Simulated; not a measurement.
# H2ClO (doublet): one geometry, many settings at distance Cl1–H2 along a hydrogen transfer = 1.279 Å

Aim: run H2ClO (doublet) at one geometry under a spread of methods and options, and see what each costs and gives.

The runs use an electronic-structure code, Gaussian basis; the settings change from run to run.

10 further runs of the same task are left out: 2 for a mislabelled method, 2 for a known fault of the program, 4 that didn't finish, 2 set aside as unsound or not needed.

## Step 1: The geometry

The geometry derives from fragments relaxed apart (PBE0/def2-TZVP) and kept rigid, so it is no stationary point. A hydrogen atom is moved between rigid fragments.

4 atoms, charge 0, spin multiplicity 2.

Atoms are counted from 1 here; the program's logs count them from 0.

Bond lengths: Cl1–H2 1.279 Å, H2–O3 1.267 Å, O3–H4 0.973 Å. Angles: Cl1–H2–O3 180.0°, H2–O3–H4 105.0°.

## Step 2: NEVPT2(1,5)/6-31G

File in.yaml:

```yaml
crystal:
  periodic: [false, false, false]
  atoms:
    - {symbol: Cl, position_ang: [-0.838694, 0.017719, 0.000000]}
    - {symbol: H, position_ang: [0.440106, 0.017719, 0.000000]}
    - {symbol: O, position_ang: [1.707306, 0.017719, 0.000000]}
    - {symbol: H, position_ang: [1.959165, -0.922231, 0.000000]}
basis:
  gaussian: {orbitals: 6-31G}
magnetization: {spin_polarized: false, initial_magnetization: 1}
correlation: {method: sc_nevpt2, electrons: valence, active_space: {window: {electrons: 1, orbitals: 5}}}
scf: {lower_state_search: off}
```

The run is started by

```console
$ dft run in.yaml --threads 1 --pin off --events-out ev --progress --plain --max-ram 2393MiB
```

Log:

```text
Functional definition: HF
  name "HF"
  cite "Fock, Z. Phys. 61, 126 (1930) doi:10.1007/BF01340294"
  parent pbe
  exchange = exact_x
  correlation = 0
these checks for a lower state are left out or cut short: stability, starts, cluster_reference, orbital_swaps, neighbouring_geometries, increment
279 factors; integrals over basis functions are off by at most 3.1e-4 eV
mean field evaluation 1: about -14566.2310 eV, gradient 2.0e1 eV
mean field evaluation 2: about -14566.2333 eV, gradient 2.0e1 eV
mean field evaluation 4: about -14567.8153 eV, gradient 2.5e0 eV
mean field evaluation 8: about -14567.9951 eV, gradient 4.8e-1 eV
mean field evaluation 16: about -14568.0005 eV, gradient 2.8e-6 eV
mean field -14568.00052226 eV, -535.3641446476 hartree, gradient 2.8e-6 eV, S^2 0.750000; 0 other end points of the search recorded, 0 dependent functions left out
reference -14568.00052226 eV, -535.3641446476 hartree; 14, 13 occupied and 12, 13 virtual orbitals, 279 factors
state -14568.00052226 eV, -535.3641446476 hartree
state -14568.00052226 eV, -535.3641446476 hartree; corrected -14571.99614014 eV, -535.5109808964 hartree
WARN: 4 active orbitals are nearly empty or full. The corrections depend on them more than the energy does, and are more stable in an active space without them
Total energy: -14571.99614014 eV, -535.5109808964 hartree
Checks for a lower state left out: stability, starts, cluster_reference, orbital_swaps, neighbouring_geometries, increment
```

Wall time 0.3 s (1 thread of Arm Neoverse V2, shared host).

From the report: 5 determinants; active occupations 1.00, 0.00, 0.00, 0.00, 0.00. The report marks this result as in doubt.

## Step 3: CCSD(T) on ROHF/cc-pVDZ

Changes to in.yaml since step 2:

```diff
@@ -8,5 +8,5 @@
 basis:
-  gaussian: {orbitals: 6-31G}
+  gaussian: {orbitals: cc-pVDZ}
 magnetization: {spin_polarized: false, initial_magnetization: 1}
-correlation: {method: sc_nevpt2, electrons: valence, active_space: {window: {electrons: 1, orbitals: 5}}}
-scf: {lower_state_search: off}
+correlation: {method: ccsd_t, electrons: valence}
+output: {forces: true}
```

Same command.

Log, shortened:

```text
Functional definition: HF
  name "HF"
  cite "Fock, Z. Phys. 61, 126 (1930) doi:10.1007/BF01340294"
  parent pbe
[...]
412 factors; integrals over basis functions are off by at most 1.4e-3 eV
[...]
mean field -14570.25143562 eV, -535.4468641879 hartree, gradient 2.7e-6 eV, S^2 0.750000; 9 other end points of the search recorded, 0 dependent functions left out
[...]
determinant -14570.25143562 eV, -535.4468641879 hartree, with singles and doubles -14579.43592396 eV, -535.7843879088 hartree
determinant -14570.16297785 eV, -535.4436134250 hartree, with singles and doubles -14579.63929245 eV, -535.7918615632 hartree
determinant -14567.45213623 eV, -535.3439918326 hartree, with singles and doubles -14577.21901166 eV, -535.7029178845 hartree
determinant -14570.25143562 eV, -535.4468641879 hartree, with singles and doubles -14579.44017344 eV, -535.7845440743 hartree
[...]
6 core orbitals not correlated: weight in the atoms' cores, before any rotation towards them, 1.000 or more for the frozen orbitals, at most 0.000 for the correlated occupied ones
reference -14570.16297785 eV, -535.4436134250 hartree; 8, 7 occupied and 28, 29 virtual orbitals, 412 factors
second order -8.55379292 eV of doubles, -0.10713992 eV of singles
cycle   1  -9.47856868 eV  change    5.1e-7 eV  update   4.2e-6
[...]
cycle   4  -9.47856554 eV  change    7.2e-7 eV  update   1.0e-6
perturbative correction -0.16850226 eV, -0.0061923439 hartree
[...]
Total energy: -14579.81004565 eV, -535.7981366276 hartree
Atom 0 at    -0.838694     0.017719     0.000000 Å, force    -3.199086    -0.235939    -0.000000 eV/Å
Atom 1 at     0.440106     0.017719     0.000000 Å, force     1.630238     0.408632    -0.000000 eV/Å
Atom 2 at     1.707306     0.017719     0.000000 Å, force     1.557530     0.198635    -0.000000 eV/Å
Atom 3 at     1.959165    -0.922231     0.000000 Å, force     0.011317    -0.371328     0.000000 eV/Å
Dipole moment:     0.380313    -0.325107     0.000000 e Å
```

Run time: 7 s. Hardware: 1 thread of Arm Neoverse V2, shared host.

From the report: correlation -9.6471 eV; T1 0.027; largest double amplitude 0.04.

## Step 4: NEVPT2(13,8)/STO-3G

Changes to in.yaml since step 3:

```diff
@@ -8,5 +8,4 @@
 basis:
-  gaussian: {orbitals: cc-pVDZ}
+  gaussian: {orbitals: STO-3G}
 magnetization: {spin_polarized: false, initial_magnetization: 1}
-correlation: {method: ccsd_t, electrons: valence}
-output: {forces: true}
+correlation: {method: sc_nevpt2, electrons: all, active_space: {window: {electrons: 13, orbitals: 8}}}
```

The command is unchanged.

Log, shortened:

```text
Functional definition: HF
  name "HF"
  cite "Fock, Z. Phys. 61, 126 (1930) doi:10.1007/BF01340294"
  parent pbe
[...]
189 factors; integrals over basis functions are off by at most 3.6e-5 eV
[...]
mean field -14408.16731534 eV, -529.4903826320 hartree, gradient 5.6e-6 eV, S^2 0.750000; 7 other end points of the search recorded, 0 dependent functions left out
reference -14408.16731534 eV, -529.4903826320 hartree; 14, 13 occupied and 2, 3 virtual orbitals, 189 factors
state -14408.81808654 eV, -529.5142980326 hartree
state -14408.81808654 eV, -529.5142980326 hartree; corrected -14409.18854035 eV, -529.5279119589 hartree
WARN: 3 active orbitals are nearly empty or full. The corrections depend on them more than the energy does, and are more stable in an active space without them
Total energy: -14409.18854035 eV, -529.5279119589 hartree
```

It took 0.91 s on 1 thread of Arm Neoverse V2, shared host.

From the report: 104 determinants; active occupations 2.00, 2.00, 2.00, 2.00, 2.00, 1.97, 1.00, 0.03. The report marks this result as in doubt.

## Step 5: The runs in one table

Where basis and cores are those of an earlier UCCSDT(Q)/cc-pVDZ run (-14579.8447 eV), and the state is the same kind, the miss against it is given. † marks a result that the program doubts.

| level | correlated | functions | energy (eV) | from UCCSDT(Q) (meV) | time |
| --- | --- | --- | --- | --- | --- |
| NEVPT2(1,5)/6-31G † | valence | 26 | -14571.9961 |  | 0.3 s |
| CCSD(T) on ROHF/cc-pVDZ | valence | 42 | -14579.8100 | 34.7 | 7 s |
| NEVPT2(13,8)/STO-3G † | all | 16 | -14409.1885 |  | 0.91 s |

## Step 6: Results

```
quantity                         value
    runs                             3
quickest    NEVPT2(1,5)/6-31G †, 0.3 s
 slowest  CCSD(T) on ROHF/cc-pVDZ, 7 s
```

**Reading.** Total energies in different bases, with other cores or another treatment of relativity can't be set against each other. CCSD(T) on ROHF/cc-pVDZ took 23 times as long as NEVPT2(1,5)/6-31G †; the jobs differ in more than the method.
